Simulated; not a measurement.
# AlH (triplet): correlated methods under varied settings at distance Al1–H2 = 1.605 Å

Aim: run AlH (triplet) at one geometry under a spread of methods and options, and see what each costs and gives.

Computed with an electronic-structure code, Gaussian basis. Level: the settings change from run to run.

17 further runs of the same task are left out: 4 for a known fault of the program, 10 that didn't finish, 3 set aside as unsound or not needed.

## 1. What is computed

The geometry derives from a PBE0/def2-TZVP stationary point (not a proven minimum). One bond is set to the value named and the two fragments are kept rigid.

2 atoms, charge 0, spin multiplicity 3.

Atoms are counted from 1 here; the program's logs count them from 0.

Bond lengths: Al1–H2 1.605 Å.

Coordinates:

```
Al    0.0000    0.0000    0.0000
H     0.0000    0.0000    1.6045
```

## 2. NEVPT2(6,4)/6-31G*

Input file in.yaml:

```yaml
crystal:
  periodic: [false, false, false]
  atoms:
    - {symbol: Al, position_ang: [0.000000, 0.000000, 0.000000]}
    - {symbol: H, position_ang: [0.000000, 0.000000, 1.604550]}
basis:
  gaussian: {orbitals: "6-31G*"}
magnetization: {spin_polarized: false, initial_magnetization: 2}
correlation: {method: sc_nevpt2, electrons: all, active_space: {window: {electrons: 6, orbitals: 4}, states: [{multiplicity: 3, weights: [1, 0.5]}], root: 0}}
```

Started as:

```
dft run in.yaml --threads 1 --pin off --events-out ev --progress --plain --max-ram 2393MiB
```

Standard output:

```text
Functional definition: HF
  name "HF"
  cite "Fock, Z. Phys. 61, 126 (1930) doi:10.1007/BF01340294"
  parent pbe
  exchange = exact_x
  correlation = 0
323 factors; integrals over basis functions are off by at most 1.9e-7 eV
mean field evaluation 1: about -6595.1781 eV, gradient 4.9e0 eV
mean field evaluation 2: about -6595.1795 eV, gradient 4.9e0 eV
mean field evaluation 4: about -6595.8086 eV, gradient 1.1e0 eV
mean field evaluation 8: about -6595.8571 eV, gradient 2.5e-3 eV
mean field evaluation 16: about -6595.8571 eV, gradient 5.5e-5 eV
mean field -6595.85708438 eV, -242.3932770184 hartree, gradient 3.9e-6 eV, S^2 2.000000; 2 other end points of the search recorded, 0 dependent functions left out
reference -6595.85708438 eV, -242.3932770184 hartree; 8, 6 occupied and 13, 15 virtual orbitals, 323 factors
state -6595.68869102 eV, -242.3870886767 hartree
state -6590.05766152 eV, -242.1801521593 hartree
state -6595.68869102 eV, -242.3870886767 hartree; corrected -6596.66874784 eV, -242.4231051004 hartree
state -6590.05766152 eV, -242.1801521593 hartree; corrected -6591.51573270 eV, -242.2337352870 hartree
WARN: 1 active orbitals are nearly empty or full. The corrections depend on them more than the energy does, and are more stable in an active space without them
Total energy: -6596.66874784 eV, -242.4231051004 hartree
```

Run time: 0.21 s. Hardware: 1 thread of Arm Neoverse V1, shared host.

From the report: 8 determinants; active occupations (of the averaged states) 2.00, 1.67, 1.33, 1.00. The report marks this result as in doubt.

## 3. CCSD(T) on ROHF/cc-pVTZ-DK

Input file in.yaml:

```yaml
crystal:
  periodic: [false, false, false]
  atoms:
    - {symbol: Al, position_ang: [0.000000, 0.000000, 0.000000]}
    - {symbol: H, position_ang: [0.000000, 0.000000, 1.604550]}
basis:
  gaussian: {orbitals: cc-pVTZ-DK}
magnetization: {spin_polarized: false, initial_magnetization: 2}
correlation: {method: ccsd_t, electrons: all}
output: {forces: true}
```

Launched as before.

Standard output:

```text
Functional definition: HF
  name "HF"
  cite "Fock, Z. Phys. 61, 126 (1930) doi:10.1007/BF01340294"
  parent pbe
  exchange = exact_x
  correlation = 0
292 factors; integrals over basis functions are off by at most 1.8e-3 eV
mean field evaluation 1: about -6607.5808 eV, gradient 5.2e0 eV
mean field evaluation 2: about -6607.5824 eV, gradient 5.2e0 eV
mean field evaluation 4: about -6608.2775 eV, gradient 1.3e0 eV
mean field evaluation 8: about -6608.3427 eV, gradient 4.6e-5 eV
mean field evaluation 16: about -6608.2724 eV, gradient 1.3e0 eV
mean field evaluation 32: about -6608.3416 eV, gradient 2.5e-1 eV
mean field -6608.34273288 eV, -242.8521161379 hartree, gradient 1.1e-6 eV, S^2 2.000000; 2 other end points of the search recorded, 0 dependent functions left out
mean field evaluation 64: about -6608.3877 eV, gradient 1.9e-3 eV
reference -6608.34273288 eV, -242.8521161379 hartree; 8, 6 occupied and 40, 42 virtual orbitals, 292 factors
second order -2.84488610 eV of doubles, -0.02231008 eV of singles
cycle   1  -3.11956951 eV  change   -2.5e-1 eV  update   5.2e-2
cycle   2  -3.27649545 eV  change   -1.6e-1 eV  update   2.7e-2
cycle   3  -3.28815477 eV  change   -1.2e-2 eV  update   1.3e-2
cycle   4  -3.29455321 eV  change   -6.4e-3 eV  update   5.3e-3
cycle   5  -3.29612423 eV  change   -1.6e-3 eV  update   1.8e-3
cycle   6  -3.29587118 eV  change    2.5e-4 eV  update   4.8e-4
cycle   7  -3.29607921 eV  change   -2.1e-4 eV  update   1.3e-4
cycle   8  -3.29608707 eV  change   -7.9e-6 eV  update   3.9e-5
cycle   9  -3.29607696 eV  change    1.0e-5 eV  update   1.3e-5
cycle  10  -3.29608142 eV  change   -4.5e-6 eV  update   4.8e-6
cycle  11  -3.29608025 eV  change    1.2e-6 eV  update   1.4e-6
perturbative correction -0.07170119 eV, -0.0026349701 hartree
the calculation of the forces begins
Total energy: -6611.71051432 eV, -242.9758798229 hartree
Relativity: scalar
Atom 0 at     0.000000     0.000000     0.000000 Å, force    -0.000000     0.000000     0.024630 eV/Å
Atom 1 at     0.000000     0.000000     1.604550 Å, force    -0.000000     0.000000    -0.024630 eV/Å
Dipole moment:    -0.000000    -0.000000    -0.118980 e Å
```

Run time: 5.5 s. Hardware: 1 thread of Arm Neoverse V1, shared host.

From the report: correlation -3.3678 eV; T1 0.021; largest double amplitude 0.05.

## 4. CISD/def2-mTZVP

Input file in.yaml:

```yaml
crystal:
  periodic: [false, false, false]
  atoms:
    - {symbol: Al, position_ang: [0.000000, 0.000000, 0.000000]}
    - {symbol: H, position_ang: [0.000000, 0.000000, 1.604550]}
basis:
  gaussian: {orbitals: def2-mTZVP}
magnetization: {spin_polarized: false, initial_magnetization: 2}
correlation: {active_space: {ras: {orbitals: [1, 2, 17], electrons: 4, max_holes: 2, max_particles: 2}, fixed_orbitals: true}}
```

Same command.

Standard output:

```text
Functional definition: HF
  name "HF"
  cite "Fock, Z. Phys. 61, 126 (1930) doi:10.1007/BF01340294"
  parent pbe
  exchange = exact_x
  correlation = 0
229 factors; integrals over basis functions are off by at most 6.5e-4 eV
mean field evaluation 1: about -6595.5961 eV, gradient 5.2e0 eV
mean field evaluation 2: about -6595.5971 eV, gradient 5.2e0 eV
mean field evaluation 4: about -6596.2040 eV, gradient 1.1e0 eV
mean field evaluation 8: about -6596.2497 eV, gradient 3.1e-5 eV
mean field evaluation 16: about -6596.2497 eV, gradient 7.0e-5 eV
mean field -6596.24972835 eV, -242.4077064183 hartree, gradient 2.7e-6 eV, S^2 2.000000; 2 other end points of the search recorded, 0 dependent functions left out
reference -6596.24972835 eV, -242.4077064183 hartree; 8, 6 occupied and 17, 19 virtual orbitals, 229 factors
state -6597.26770945 eV, -242.4451165337 hartree
Total energy: -6597.26770945 eV, -242.4451165337 hartree
```

Run time: 0.36 s. Hardware: 1 thread of Arm Neoverse V1, shared host.

From the report: 1,098 determinants.

## 5. MRCISD+Q(relaxed)(8,7)/def2-SVP

Input file in.yaml:

```yaml
crystal:
  periodic: [false, false, false]
  atoms:
    - {symbol: Al, position_ang: [0.000000, 0.000000, 0.000000]}
    - {symbol: H, position_ang: [0.000000, 0.000000, 1.604550]}
basis:
  gaussian: {orbitals: def2-SVP}
magnetization: {spin_polarized: false, initial_magnetization: 2}
correlation: {method: fic_mrcisd_q_relaxed, electrons: all, active_space: {window: {electrons: 8, orbitals: 7}, states: [{multiplicity: 3, weights: [1, 0.5, 0.5]}, {multiplicity: 5, weights: [1]}], root: 2}}
```

Same command.

Standard output:

```text
Functional definition: HF
  name "HF"
  cite "Fock, Z. Phys. 61, 126 (1930) doi:10.1007/BF01340294"
  parent pbe
  exchange = exact_x
  correlation = 0
333 factors; integrals over basis functions are off by at most 1.8e-7 eV
mean field evaluation 1: about -6593.4862 eV, gradient 5.0e0 eV
mean field evaluation 2: about -6593.4873 eV, gradient 5.0e0 eV
mean field evaluation 4: about -6594.0467 eV, gradient 1.0e0 eV
mean field evaluation 8: about -6594.0869 eV, gradient 2.0e-3 eV
mean field evaluation 16: about -6594.0869 eV, gradient 4.6e-6 eV
mean field -6594.08690248 eV, -242.3282240335 hartree, gradient 3.8e-6 eV, S^2 2.000000; 2 other end points of the search recorded, 0 dependent functions left out
reference -6594.08690248 eV, -242.3282240335 hartree; 8, 6 occupied and 15, 17 virtual orbitals, 333 factors
state -6594.54541525 eV, -242.3450740669 hartree
state -6594.51405541 eV, -242.3439216141 hartree
state -6591.53680997 eV, -242.2345098624 hartree
contracted CI cycle   1: correlation 0.00000000 eV, 0.0000000000 hartree, residual 8.76e0 eV
contracted CI cycle   2: correlation -1.00200503 eV, -0.0368230056 hartree, residual 2.07e0 eV
contracted CI cycle   3: correlation -1.05870914 eV, -0.0389068433 hartree, residual 4.97e-1 eV
contracted CI cycle   4: correlation -1.06348205 eV, -0.0390822446 hartree, residual 1.77e-1 eV
contracted CI cycle   5: correlation -1.06398272 eV, -0.0391006438 hartree, residual 5.25e-2 eV
contracted CI cycle   6: correlation -1.06403693 eV, -0.0391026359 hartree, residual 2.35e-2 eV
contracted CI cycle   7: correlation -1.06404732 eV, -0.0391030176 hartree, residual 8.27e-3 eV
contracted CI cycle   8: correlation -1.06404850 eV, -0.0391030610 hartree, residual 2.46e-3 eV
contracted CI cycle   9: correlation -1.06404863 eV, -0.0391030658 hartree, residual 1.10e-3 eV
state -6594.54541525 eV, -242.3450740669 hartree; corrected -6595.63704043 eV, -242.3851905523 hartree
contracted CI cycle   1: correlation 0.00000000 eV, 0.0000000000 hartree, residual 8.82e0 eV
contracted CI cycle   2: correlation -1.03112794 eV, -0.0378932529 hartree, residual 2.07e0 eV
contracted CI cycle   3: correlation -1.08865707 eV, -0.0400074093 hartree, residual 5.00e-1 eV
contracted CI cycle   4: correlation -1.09350251 eV, -0.0401854761 hartree, residual 1.74e-1 eV
contracted CI cycle   5: correlation -1.09399963 eV, -0.0402037448 hartree, residual 5.25e-2 eV
contracted CI cycle   6: correlation -1.09405443 eV, -0.0402057587 hartree, residual 2.36e-2 eV
contracted CI cycle   7: correlation -1.09406497 eV, -0.0402061460 hartree, residual 8.12e-3 eV
contracted CI cycle   8: correlation -1.09406609 eV, -0.0402061872 hartree, residual 2.32e-3 eV
contracted CI cycle   9: correlation -1.09406621 eV, -0.0402061917 hartree, residual 1.04e-3 eV
state -6594.51405541 eV, -242.3439216141 hartree; corrected -6595.63797041 eV, -242.3852247287 hartree
contracted CI cycle   1: correlation 0.00000000 eV, 0.0000000000 hartree, residual 7.97e0 eV
contracted CI cycle   2: correlation -0.78591924 eV, -0.0288819994 hartree, residual 1.96e0 eV
contracted CI cycle   3: correlation -0.84337586 eV, -0.0309934914 hartree, residual 5.90e-1 eV
contracted CI cycle   4: correlation -0.84914787 eV, -0.0312056088 hartree, residual 2.09e-1 eV
contracted CI cycle   5: correlation -0.84981318 eV, -0.0312300585 hartree, residual 5.50e-2 eV
contracted CI cycle   6: correlation -0.84988447 eV, -0.0312326782 hartree, residual 2.42e-2 eV
contracted CI cycle   7: correlation -0.84989423 eV, -0.0312330367 hartree, residual 6.32e-3 eV
contracted CI cycle   8: correlation -0.84989481 eV, -0.0312330580 hartree, residual 1.75e-3 eV
state -6591.53680997 eV, -242.2345098624 hartree; corrected -6592.40519586 eV, -242.2664224553 hartree
state -6589.65503683 eV, -242.1653559749 hartree
contracted CI cycle   1: correlation 0.00000000 eV, 0.0000000000 hartree, residual 7.15e0 eV
contracted CI cycle   2: correlation -0.60413202 eV, -0.0222014421 hartree, residual 2.11e0 eV
contracted CI cycle   3: correlation -0.64618788 eV, -0.0237469666 hartree, residual 4.01e-1 eV
contracted CI cycle   4: correlation -0.64801442 eV, -0.0238140907 hartree, residual 7.82e-2 eV
contracted CI cycle   5: correlation -0.64807426 eV, -0.0238162897 hartree, residual 1.86e-2 eV
contracted CI cycle   6: correlation -0.64808011 eV, -0.0238165049 hartree, residual 7.36e-3 eV
contracted CI cycle   7: correlation -0.64808077 eV, -0.0238165291 hartree, residual 2.14e-3 eV
contracted CI cycle   8: correlation -0.64808082 eV, -0.0238165308 hartree, residual 5.83e-4 eV
state -6589.65503683 eV, -242.1653559749 hartree; corrected -6590.31534143 eV, -242.1896217214 hartree
WARN: 2 active orbitals are nearly empty or full. The corrections depend on them more than the energy does, and are more stable in an active space without them
Total energy: -6592.40519586 eV, -242.2664224553 hartree
```

Run time: 7.5 s. Hardware: 1 thread of Arm Neoverse V1, shared host.

The report marks this result as in doubt.

(Continued in part 2 of 2.)
